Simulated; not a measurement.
# PH4− (triplet): the correlation ladder, aug-cc-pVDZ, part 2 of 2

Gaussian basis; aug-cc-pVDZ, core rule «outside noble gas», up to 5 orbitals frozen. The steps go on from the part before.

## Step 7: CCSDT(Q) on ROHF

in.yaml

```yaml
crystal:
  periodic: [false, false, false]
  atoms:
    - {symbol: P, position_ang: [0.041622, 0.000000, 0.000000]}
    - {symbol: H, position_ang: [0.182325, 0.000000, -1.504740]}
    - {symbol: H, position_ang: [-0.821841, 1.169392, 0.000000]}
    - {symbol: H, position_ang: [-0.821841, -1.169392, 0.000000]}
    - {symbol: H, position_ang: [0.182325, 0.000000, 1.504740]}
basis:
  gaussian: {orbitals: aug-cc-pVDZ}
total_charge: -1
magnetization: {spin_polarized: false, initial_magnetization: 2}
correlation: {method: ccsdt_q, electrons: outside_noble_gas}
```

The run is started by

```console
dft run in.yaml --threads 1 --pin off --events-out ev --progress --plain --max-ram 2393MiB
```

What it wrote, shortened:

```text
Functional definition: HF
  name "HF"
  cite "Fock, Z. Phys. 61, 126 (1930) doi:10.1007/BF01340294"
  parent pbe
[...]
1084 factors; integrals over basis functions are off by at most 2.0e-7 eV
[...]
a density is far from that of the atoms, so the factors are made again for it
1138 factors; integrals over basis functions are off by at most 1.4e-7 eV
[...]
mean field -9331.40770866 eV, -342.9229082380 hartree, gradient 8.5e-6 eV, S^2 2.000000; 21 other end points of the search recorded, 0 dependent functions left out
[...]
determinant -9331.40770866 eV, -342.9229082380 hartree, with singles and doubles -9336.90628551 eV, -343.1249772099 hartree
determinant -9330.77854643 eV, -342.8997869523 hartree, with singles and doubles -9336.16598707 eV, -343.0977717441 hartree
determinant -9330.50871630 eV, -342.8898708781 hartree, with singles and doubles -9335.89075974 eV, -343.0876573264 hartree
[...]
determinant -9330.06954746 eV, -342.8737317209 hartree, with singles and doubles -9335.44851851 eV, -343.0714052608 hartree
determinant -9329.13027886 eV, -342.8392142365 hartree, with singles and doubles -9334.50539120 eV, -343.0367459716 hartree
determinant -9328.22071106 eV, -342.8057882362 hartree, with singles and doubles -9333.52928368 eV, -343.0008746819 hartree
5 core orbitals not correlated: weight in the atoms' cores, before any rotation towards them, 1.000 or more for the frozen orbitals, at most 0.000 for the correlated occupied ones
reference -9331.40770866 eV, -342.9229082380 hartree; 6, 4 occupied and 52, 54 virtual orbitals, 1138 factors
second order -4.47624727 eV of doubles, -0.08965433 eV of singles
cycle   1  -5.21065438 eV  change   -6.4e-1 eV  update   8.6e-2
[...]
cycle  14  -5.69043595 eV  change   -7.2e-7 eV  update   9.2e-7
perturbative correction -0.00723561 eV, -0.0002659037 hartree
Total energy: -9337.10538022 eV, -343.1322938059 hartree
```

It took 2.1 min on 1 thread of Arm Neoverse V1, shared host; peak memory 0.98 GiB.

From the report: correlation -5.6977 eV; T1 0.033; largest double amplitude 0.04.

## Step 8: CCSDT(Q) on UHF

in.yaml, as its differences from that of step 7:

```diff
@@ -11,3 +11,3 @@
 total_charge: -1
-magnetization: {spin_polarized: false, initial_magnetization: 2}
+magnetization: {spin_polarized: true, initial_magnetization: 2}
 correlation: {method: ccsdt_q, electrons: outside_noble_gas}
```

The command is unchanged.

What it wrote, shortened:

```text
Functional definition: HF
  name "HF"
  cite "Fock, Z. Phys. 61, 126 (1930) doi:10.1007/BF01340294"
  parent pbe
[...]
1084 factors; integrals over basis functions are off by at most 2.0e-7 eV
[...]
a density is far from that of the atoms, so the factors are made again for it
1138 factors; integrals over basis functions are off by at most 1.4e-7 eV
[...]
mean field -9331.58893123 eV, -342.9295680444 hartree, gradient 4.5e-6 eV, S^2 2.027139; 19 other end points of the search recorded, 0 dependent functions left out
determinant -9331.58893123 eV, -342.9295680444 hartree, with singles and doubles -9336.90305111 eV, -343.1248583480 hartree
determinant -9330.95954875 eV, -342.9064386651 hartree, with singles and doubles -9336.16282049 eV, -343.0976553744 hartree
determinant -9330.70394562 eV, -342.8970454231 hartree, with singles and doubles -9335.88868089 eV, -343.0875809302 hartree
[...]
determinant -9330.70394562 eV, -342.8970454231 hartree, with singles and doubles -9335.88068817 eV, -343.0872872030 hartree
determinant -9330.25940318 eV, -342.8807087898 hartree, with singles and doubles -9335.45284416 eV, -343.0715642256 hartree
determinant -9329.33594764 eV, -342.8467724247 hartree, with singles and doubles -9334.50868244 eV, -343.0368669224 hartree
5 core orbitals not correlated: weight in the atoms' cores, before any rotation towards them, 1.000 or more for the frozen orbitals, at most 0.000 for the correlated occupied ones
reference -9331.58893123 eV, -342.9295680444 hartree; 6, 4 occupied and 52, 54 virtual orbitals, 1138 factors
second order -4.35691323 eV of doubles, -0.00000000 eV of singles
cycle   1  -5.01242909 eV  change   -6.6e-1 eV  update   8.6e-2
[...]
cycle  14  -5.50952332 eV  change   -6.3e-7 eV  update   9.9e-7
perturbative correction -0.00746207 eV, -0.0002742261 hartree
Total energy: -9337.10591662 eV, -343.1323135182 hartree
```

Run time: 1.8 min. Hardware: 1 thread of Arm Neoverse V1, shared host; peak memory 0.83 GiB.

From the report: ⟨S²⟩ of the determinant 2.027 (pure triplet: 2.00); correlation -5.5170 eV; T1 0.031; largest double amplitude 0.04.

## Step 9: CASSCF and MRCISD+Q, 10 electrons in 8 orbitals

in.yaml, as its differences from that of step 8:

```diff
@@ -11,3 +11,3 @@
 total_charge: -1
-magnetization: {spin_polarized: true, initial_magnetization: 2}
-correlation: {method: ccsdt_q, electrons: outside_noble_gas}
+magnetization: {spin_polarized: false, initial_magnetization: 2}
+correlation: {method: fic_mrcisd_q, electrons: outside_noble_gas, active_space: {window: {electrons: 10, orbitals: 8}, shells: [{species: H, l: s, shell: 1}, {species: P, l: s, shell: 3}, {species: P, l: p, shell: 3}]}}
```

Same command.

What it wrote, shortened:

```text
Functional definition: HF
  name "HF"
  cite "Fock, Z. Phys. 61, 126 (1930) doi:10.1007/BF01340294"
  parent pbe
[...]
1084 factors; integrals over basis functions are off by at most 2.0e-7 eV
[...]
a density is far from that of the atoms, so the factors are made again for it
1138 factors; integrals over basis functions are off by at most 1.4e-7 eV
[...]
mean field -9331.40770866 eV, -342.9229082380 hartree, gradient 8.5e-6 eV, S^2 2.000000; 16 other end points of the search recorded, 0 dependent functions left out
reference -9331.40770866 eV, -342.9229082380 hartree; 11, 9 occupied and 52, 54 virtual orbitals, 1138 factors
state -9332.25082518 eV, -342.9538921984 hartree
contracted CI cycle   1: correlation 0.00000000 eV, 0.0000000000 hartree, residual 1.65e1 eV
contracted CI cycle   2: correlation -4.20099940 eV, -0.1543838804 hartree, residual 3.38e0 eV
contracted CI cycle   3: correlation -4.40245444 eV, -0.1617872168 hartree, residual 7.82e-1 eV
contracted CI cycle   4: correlation -4.41329003 eV, -0.1621854173 hartree, residual 1.96e-1 eV
contracted CI cycle   5: correlation -4.41402484 eV, -0.1622124211 hartree, residual 5.30e-2 eV
contracted CI cycle   6: correlation -4.41407818 eV, -0.1622143813 hartree, residual 1.37e-2 eV
contracted CI cycle   7: correlation -4.41408216 eV, -0.1622145276 hartree, residual 4.00e-3 eV
contracted CI cycle   8: correlation -4.41408250 eV, -0.1622145398 hartree, residual 1.22e-3 eV
contracted CI cycle   9: correlation -4.41408253 eV, -0.1622145409 hartree, residual 3.46e-4 eV
state -9332.25082518 eV, -342.9538921984 hartree; corrected -9337.06212869 eV, -343.1307043414 hartree
Total energy: -9337.06212869 eV, -343.1307043414 hartree
Checks for a lower state left out: starts, orbital_swaps
```

It took 10 s on 1 thread of Arm Neoverse V1, shared host; peak memory 0.28 GiB.

From the report: 792 determinants; active occupations 2.00, 1.99, 1.99, 1.98, 1.00, 1.00, 0.02, 0.02.

## Step 10: CASSCF and NEVPT2, 10 electrons in 8 orbitals

in.yaml, as its differences from that of step 9:

```diff
@@ -12,2 +12,2 @@
 magnetization: {spin_polarized: false, initial_magnetization: 2}
-correlation: {method: fic_mrcisd_q, electrons: outside_noble_gas, active_space: {window: {electrons: 10, orbitals: 8}, shells: [{species: H, l: s, shell: 1}, {species: P, l: s, shell: 3}, {species: P, l: p, shell: 3}]}}
+correlation: {method: sc_nevpt2, electrons: outside_noble_gas, active_space: {window: {electrons: 10, orbitals: 8}, shells: [{species: H, l: s, shell: 1}, {species: P, l: s, shell: 3}, {species: P, l: p, shell: 3}]}}
```

Launched as before.

What it wrote, shortened:

```text
Functional definition: HF
  name "HF"
  cite "Fock, Z. Phys. 61, 126 (1930) doi:10.1007/BF01340294"
  parent pbe
[...]
1084 factors; integrals over basis functions are off by at most 2.0e-7 eV
[...]
a density is far from that of the atoms, so the factors are made again for it
1138 factors; integrals over basis functions are off by at most 1.4e-7 eV
[...]
mean field -9331.40770866 eV, -342.9229082380 hartree, gradient 8.5e-6 eV, S^2 2.000000; 16 other end points of the search recorded, 0 dependent functions left out
reference -9331.40770866 eV, -342.9229082380 hartree; 11, 9 occupied and 52, 54 virtual orbitals, 1138 factors
state -9332.25082518 eV, -342.9538921984 hartree
state -9332.25082518 eV, -342.9538921984 hartree; corrected -9335.82713576 eV, -343.0853191883 hartree
Total energy: -9335.82713576 eV, -343.0853191883 hartree
Checks for a lower state left out: starts, orbital_swaps
```

Run time: 8 s. Hardware: 1 thread of Arm Neoverse V1, shared host.

From the report: 792 determinants; active occupations 2.00, 1.99, 1.99, 1.98, 1.00, 1.00, 0.02, 0.02.

## Step 11: How many determinants matter

Natural occupations of the CASSCF valence state about the gap (report; correlated orbitals 1 to 8): 1.999, 1.990, 1.985, 1.979, 1.002, 1.000, 0.024, 0.021. The count of effectively unpaired electrons, Σ n²(2 − n)², is 2.01; a single determinant of this spin has 2.

## Step 12: All levels against the top one

The yardstick is UCCSDT(Q), where the cluster series has nearly closed. Rows without a time come out of other runs: HF, MP2 and CCSD of CCSD(T), CCSDT of CCSDT(Q), CASSCF and MRCISD of the multireference runs.

Differences are taken before rounding.

```
          method  energy from the lowest RHF (meV)  from UCCSDT(Q) (meV)     time
             RHF                               0.0               +5698.2         
             UHF                            -181.2               +5517.0         
            RMP2                           -4565.9               +1132.3         
            UMP2                           -4538.1               +1160.1         
            CISD                           -5100.8                +597.4    7.5 s
           RCCSD                           -5482.9                +215.4         
           UCCSD                           -5487.3                +211.0         
        RCCSD(T)                           -5660.6                 +37.6     22 s
        UCCSD(T)                           -5659.6                 +38.6     21 s
         BCCD(T)                           -5661.2                 +37.0     22 s
          RCCSDT                           -5690.4                  +7.8         
          UCCSDT                           -5690.8                  +7.5         
       RCCSDT(Q)                           -5697.7                  +0.5  2.1 min
       UCCSDT(Q)                           -5698.2                     0  1.8 min
  CASSCF valence                            -843.1               +4855.1         
  NEVPT2 valence                           -4419.4               +1278.8      8 s
  MRCISD valence                           -5257.2                +441.0         
MRCISD+Q valence                           -5654.4                 +43.8     10 s
```

Among the levels timed on like hardware and quicker than the yardstick, those that no quicker one beats, quickest first: CISD (7.5 s, +597.4 meV); MRCISD+Q valence (10 s, +43.8 meV); UCCSD(T) (21 s, +38.6 meV); BCCD(T) (22 s, +37.0 meV).

## Step 13: Outcome

The summary covers parts 1 to 2.

| quantity | value |
| --- | --- |
| UCCSDT(Q) below the RHF energy | -5.6982 eV |
| RMP2 from UCCSDT(Q) | +1132.3 meV |
| UMP2 from UCCSDT(Q) | +1160.1 meV |
| RCCSD from UCCSDT(Q) | +215.4 meV |
| RCCSD(T) from UCCSDT(Q) | +37.6 meV |
| UCCSD(T) from UCCSDT(Q) | +38.6 meV |
| RCCSDT(Q) from UCCSDT(Q) | +0.5 meV |
| NEVPT2 valence from UCCSDT(Q) | +1278.8 meV |
| MRCISD+Q valence from UCCSDT(Q) | +43.8 meV |
| levels within 1 kcal/mol (43 meV) | RCCSD(T), UCCSD(T), BCCD(T), RCCSDT, UCCSDT, RCCSDT(Q) |
| T1 diagnostic | 0.033 |
| effectively unpaired electrons | 2.01 |

What this shows: RCCSD(T) misses by +37.6 meV, 0.7 % of the correlation energy. One determinant dominates. Of the multireference levels listed MRCISD+Q valence comes nearest in total energy (+43.8 meV), which doesn't show that its space is the better one. These misses are within one basis, not against nature; the frozen cores of restricted and unrestricted runs differ, which can shift their rows. The highest orbital lies above zero: the basis alone holds the extra electron.

For cost: BCCD(T) gets within 37.0 meV in 22 s, where UCCSDT(Q) took 1.8 min; the quickest level in the cost chart, CISD, takes 7.5 s and misses by 597.4 meV.
